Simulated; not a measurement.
# BH2− (singlet): wave-function methods side by side at scale of all distances = 1.296, 6-31++G**, part 2 of 2

Gaussian basis; 6-31++G**, core rule «outside noble gas», up to 1 orbitals frozen.

**12. CASSCF and MRCISD+Q, 6 electrons in 6 orbitals**

Input file in.yaml:

```yaml
crystal:
  periodic: [false, false, false]
  atoms:
    - {symbol: B, position_ang: [0.000000, -0.159885, 0.000000]}
    - {symbol: H, position_ang: [0.000000, 0.857451, -1.255922]}
    - {symbol: H, position_ang: [0.000000, 0.857451, 1.255922]}
basis:
  gaussian: {orbitals: "6-31++G**"}
total_charge: -1
correlation: {method: fic_mrcisd_q, electrons: outside_noble_gas, active_space: {window: {electrons: 6, orbitals: 6}, shells: [{species: B, l: s, shell: 2}, {species: B, l: p, shell: 2}, {species: H, l: s, shell: 1}]}}
```

Run with:

```sh
> dft run in.yaml --threads 1 --pin off --events-out ev --progress --plain --max-ram 2393MiB
```

Log, shortened:

```text
Functional definition: HF
  name "HF"
  cite "Fock, Z. Phys. 61, 126 (1930) doi:10.1007/BF01340294"
  parent pbe
[...]
506 factors; integrals over basis functions are off by at most 1.0e-7 eV
[...]
mean field -698.34209996 eV, -25.6635988202 hartree, gradient 9.1e-7 eV, S^2 0.000000; 3 other end points of the search recorded, 0 dependent functions left out; unrestricted orbitals would lower it
reference -698.34209996 eV, -25.6635988202 hartree; 4, 4 occupied and 27, 27 virtual orbitals, 506 factors
state -699.91438383 eV, -25.7213791867 hartree
contracted CI cycle   1: correlation 0.00000000 eV, 0.0000000000 hartree, residual 1.02e1 eV
contracted CI cycle   2: correlation -1.58338678 eV, -0.0581883910 hartree, residual 2.53e0 eV
contracted CI cycle   3: correlation -1.69741420 eV, -0.0623788211 hartree, residual 6.77e-1 eV
contracted CI cycle   4: correlation -1.70895708 eV, -0.0628030142 hartree, residual 2.90e-1 eV
contracted CI cycle   5: correlation -1.71086088 eV, -0.0628729775 hartree, residual 1.06e-1 eV
contracted CI cycle   6: correlation -1.71109130 eV, -0.0628814453 hartree, residual 3.48e-2 eV
contracted CI cycle   7: correlation -1.71111737 eV, -0.0628824034 hartree, residual 1.19e-2 eV
contracted CI cycle   8: correlation -1.71112033 eV, -0.0628825122 hartree, residual 3.70e-3 eV
contracted CI cycle   9: correlation -1.71112060 eV, -0.0628825222 hartree, residual 1.24e-3 eV
contracted CI cycle  10: correlation -1.71112063 eV, -0.0628825233 hartree, residual 4.19e-4 eV
state -699.91438383 eV, -25.7213791867 hartree; corrected -701.70326888 eV, -25.7871194998 hartree
Total energy: -701.70326888 eV, -25.7871194998 hartree
Checks for a lower state left out: starts, orbital_swaps
```

It took 0.66 s on 1 thread of Arm Neoverse V1, shared host.

From the report: 104 determinants; active occupations 1.96, 1.95, 1.92, 0.08, 0.04, 0.04.

**13. CASSCF and NEVPT4(SD), 6 electrons in 6 orbitals**

Input file in.yaml:

```yaml
crystal:
  periodic: [false, false, false]
  atoms:
    - {symbol: B, position_ang: [0.000000, -0.159885, 0.000000]}
    - {symbol: H, position_ang: [0.000000, 0.857451, -1.255922]}
    - {symbol: H, position_ang: [0.000000, 0.857451, 1.255922]}
basis:
  gaussian: {orbitals: "6-31++G**"}
total_charge: -1
correlation: {method: fic_nevpt4_sd, electrons: outside_noble_gas, active_space: {window: {electrons: 6, orbitals: 6}, shells: [{species: B, l: s, shell: 2}, {species: B, l: p, shell: 2}, {species: H, l: s, shell: 1}]}}
```

Same command.

Log:

```text
Functional definition: HF
  name "HF"
  cite "Fock, Z. Phys. 61, 126 (1930) doi:10.1007/BF01340294"
  parent pbe
  exchange = exact_x
  correlation = 0
506 factors; integrals over basis functions are off by at most 1.0e-7 eV
mean field evaluation 1: about -697.2136 eV, gradient 1.1e1 eV
mean field evaluation 2: about -697.2146 eV, gradient 1.1e1 eV
mean field evaluation 4: about -698.2843 eV, gradient 1.7e0 eV
mean field evaluation 8: about -698.3421 eV, gradient 8.1e-4 eV
mean field evaluation 16: about -694.1715 eV, gradient 2.2e-1 eV
mean field evaluation 32: about -694.1715 eV, gradient 3.2e-6 eV
mean field -698.34209996 eV, -25.6635988202 hartree, gradient 9.1e-7 eV, S^2 0.000000; 3 other end points of the search recorded, 0 dependent functions left out; unrestricted orbitals would lower it
reference -698.34209996 eV, -25.6635988202 hartree; 4, 4 occupied and 27, 27 virtual orbitals, 506 factors
state -699.91438383 eV, -25.7213791867 hartree
state -699.91438383 eV, -25.7213791867 hartree; corrected -701.61320222 eV, -25.7838096110 hartree
Total energy: -701.61320222 eV, -25.7838096110 hartree
Checks for a lower state left out: starts, orbital_swaps
```

Wall time 0.6 s (1 thread of Arm Neoverse V1, shared host).

From the report: 104 determinants; active occupations 1.96, 1.95, 1.92, 0.08, 0.04, 0.04.

**14. CASSCF and NEVPT2, 6 electrons in 6 orbitals**

Input file in.yaml:

```yaml
crystal:
  periodic: [false, false, false]
  atoms:
    - {symbol: B, position_ang: [0.000000, -0.159885, 0.000000]}
    - {symbol: H, position_ang: [0.000000, 0.857451, -1.255922]}
    - {symbol: H, position_ang: [0.000000, 0.857451, 1.255922]}
basis:
  gaussian: {orbitals: "6-31++G**"}
total_charge: -1
correlation: {method: sc_nevpt2, electrons: outside_noble_gas, active_space: {window: {electrons: 6, orbitals: 6}, shells: [{species: B, l: s, shell: 2}, {species: B, l: p, shell: 2}, {species: H, l: s, shell: 1}]}}
```

The command is unchanged.

Log:

```text
Functional definition: HF
  name "HF"
  cite "Fock, Z. Phys. 61, 126 (1930) doi:10.1007/BF01340294"
  parent pbe
  exchange = exact_x
  correlation = 0
506 factors; integrals over basis functions are off by at most 1.0e-7 eV
mean field evaluation 1: about -697.2136 eV, gradient 1.1e1 eV
mean field evaluation 2: about -697.2146 eV, gradient 1.1e1 eV
mean field evaluation 4: about -698.2843 eV, gradient 1.7e0 eV
mean field evaluation 8: about -698.3421 eV, gradient 8.1e-4 eV
mean field evaluation 16: about -694.1715 eV, gradient 2.2e-1 eV
mean field evaluation 32: about -694.1715 eV, gradient 3.2e-6 eV
mean field -698.34209996 eV, -25.6635988202 hartree, gradient 9.1e-7 eV, S^2 0.000000; 3 other end points of the search recorded, 0 dependent functions left out; unrestricted orbitals would lower it
reference -698.34209996 eV, -25.6635988202 hartree; 4, 4 occupied and 27, 27 virtual orbitals, 506 factors
state -699.91438383 eV, -25.7213791867 hartree
state -699.91438383 eV, -25.7213791867 hartree; corrected -701.21467587 eV, -25.7691640378 hartree
Total energy: -701.21467587 eV, -25.7691640378 hartree
Checks for a lower state left out: starts, orbital_swaps
```

It took 0.27 s on 1 thread of Arm Neoverse V1, shared host.

From the report: 104 determinants; active occupations 1.96, 1.95, 1.92, 0.08, 0.04, 0.04.

**15. Full CI**

Input file in.yaml:

```yaml
crystal:
  periodic: [false, false, false]
  atoms:
    - {symbol: B, position_ang: [0.000000, -0.159885, 0.000000]}
    - {symbol: H, position_ang: [0.000000, 0.857451, -1.255922]}
    - {symbol: H, position_ang: [0.000000, 0.857451, 1.255922]}
basis:
  gaussian: {orbitals: "6-31++G**"}
total_charge: -1
correlation: {method: fci, electrons: outside_noble_gas}
```

Launched as before.

Log:

```text
Functional definition: HF
  name "HF"
  cite "Fock, Z. Phys. 61, 126 (1930) doi:10.1007/BF01340294"
  parent pbe
  exchange = exact_x
  correlation = 0
506 factors; integrals over basis functions are off by at most 1.0e-7 eV
mean field evaluation 1: about -697.2136 eV, gradient 1.1e1 eV
mean field evaluation 2: about -697.2146 eV, gradient 1.1e1 eV
mean field evaluation 4: about -698.2843 eV, gradient 1.7e0 eV
mean field evaluation 8: about -698.3421 eV, gradient 8.1e-4 eV
mean field evaluation 16: about -694.1715 eV, gradient 2.2e-1 eV
mean field evaluation 32: about -694.1715 eV, gradient 3.2e-6 eV
mean field -698.34209996 eV, -25.6635988202 hartree, gradient 9.1e-7 eV, S^2 0.000000; 3 other end points of the search recorded, 0 dependent functions left out; unrestricted orbitals would lower it
1 core orbitals not correlated: weight in the atoms' cores, before any rotation towards them, 1.000 or more for the frozen orbitals, at most 0.000 for the correlated occupied ones
reference -698.34209996 eV, -25.6635988202 hartree; 3, 3 occupied and 27, 27 virtual orbitals, 506 factors
state -701.71247360 eV, -25.7874577668 hartree
Total energy: -701.71247360 eV, -25.7874577668 hartree
```

It took 18 s on 1 thread of Arm Neoverse V1, shared host; peak memory 0.43 GiB.

From the report: 4,171,528 determinants, symmetry A1.

**16. How many determinants matter**

Natural occupations of the FCI state about the gap (report; correlated orbitals 1 to 10): 1.949, 1.933, 1.877, 0.062, 0.055, 0.050, 0.032, 0.012, 0.008, 0.004. The count of effectively unpaired electrons, Σ n²(2 − n)², is 0.12; a single determinant of this spin has 0.

**17. The ladder**

The yardstick is full CI for this spin, exact in this basis with these frozen cores. Rows without a time come out of other runs: HF, MP2 and CCSD of CCSD(T), CCSDT of CCSDT(Q), CASSCF and MRCISD of the multireference runs. The times of RCCSD(T), UCCSD(T) include forces.

| method | energy from the lowest RHF (kJ/mol) | from FCI (kJ/mol) | time |
| --- | --- | --- | --- |
| RHF | 0.0 | +325.2 |  |
| UHF | -15.8 | +309.4 |  |
| RMP2 | -242.4 | +82.8 |  |
| UMP2 | -234.2 | +91.0 |  |
| CISD | -297.0 | +28.2 | 0.6 s |
| RCCSD | -311.9 | +13.3 |  |
| UCCSD | -310.7 | +14.5 |  |
| RCCSD(T) | -322.5 | +2.7 | 0.39 s |
| UCCSD(T) | -321.5 | +3.7 | 1.7 s |
| BCCD(T) | -322.5 | +2.7 | 0.33 s |
| RCCSDT | -324.9 | +0.3 |  |
| UCCSDT | -324.9 | +0.3 |  |
| RCCSDT(Q) | -325.2 | 0.0 | 0.97 s |
| UCCSDT(Q) | -325.2 | 0.0 | 7 s |
| RCCSDTQ | -325.2 | 0.0 | 14 s |
| CASSCF pair | -50.7 | +274.5 |  |
| NEVPT2 pair | -249.8 | +75.4 | 0.27 s |
| MRCISD pair | -304.7 | +20.5 |  |
| MRCISD+Q pair | -326.3 | -1.1 | 0.57 s |
| CASSCF valence | -151.7 | +173.5 |  |
| NEVPT2 valence | -277.2 | +48.0 | 0.27 s |
| NEVPT4(SD) valence | -315.6 | +9.6 | 0.6 s |
| MRCISD valence | -316.8 | +8.4 |  |
| MRCISD+Q valence | -324.3 | +0.9 | 0.66 s |
| FCI | -325.2 | 0 | 18 s |

Among the levels timed on like hardware and quicker than the yardstick, those that no quicker one beats, quickest first: NEVPT2 valence (0.27 s, +48.0 kJ/mol); BCCD(T) (0.33 s, +2.7 kJ/mol); MRCISD+Q pair (0.57 s, -1.1 kJ/mol); MRCISD+Q valence (0.66 s, +0.9 kJ/mol); RCCSDT(Q) (0.97 s, 0.0 kJ/mol); UCCSDT(Q) (7 s, 0.0 kJ/mol); RCCSDTQ (14 s, 0.0 kJ/mol). Runs this short are mostly start-up, so their order is noise.

**18. What came out**

This closing draws on all 2 parts.

| quantity | value |
| --- | --- |
| FCI below the RHF energy | -3.3704 eV |
| RMP2 from FCI | +82.8 kJ/mol |
| UMP2 from FCI | +91.0 kJ/mol |
| RCCSD from FCI | +13.3 kJ/mol |
| RCCSD(T) from FCI | +2.7 kJ/mol |
| UCCSD(T) from FCI | +3.7 kJ/mol |
| RCCSDT(Q) from FCI | 0.0 kJ/mol |
| UCCSDT(Q) from FCI | 0.0 kJ/mol |
| NEVPT2 pair from FCI | +75.4 kJ/mol |
| MRCISD+Q pair from FCI | -1.1 kJ/mol |
| NEVPT2 valence from FCI | +48.0 kJ/mol |
| levels within 1 kcal/mol (43 meV) | RCCSD(T), UCCSD(T), BCCD(T), RCCSDT, UCCSDT, RCCSDT(Q), UCCSDT(Q), RCCSDTQ, MRCISD+Q pair, MRCISD+Q valence |
| T1 diagnostic | 0.018 |
| effectively unpaired electrons | 0.12 |

RCCSD(T) misses by +2.7 kJ/mol, 0.8 % of the correlation energy. MRCISD+Q pair falls below full CI: the +Q correction isn't variational, and the cores differ from full CI's. One determinant dominates. Of the multireference levels listed MRCISD+Q valence comes nearest in total energy (+0.9 kJ/mol), which doesn't show that its space is the better one. These misses are within one basis, not against nature.
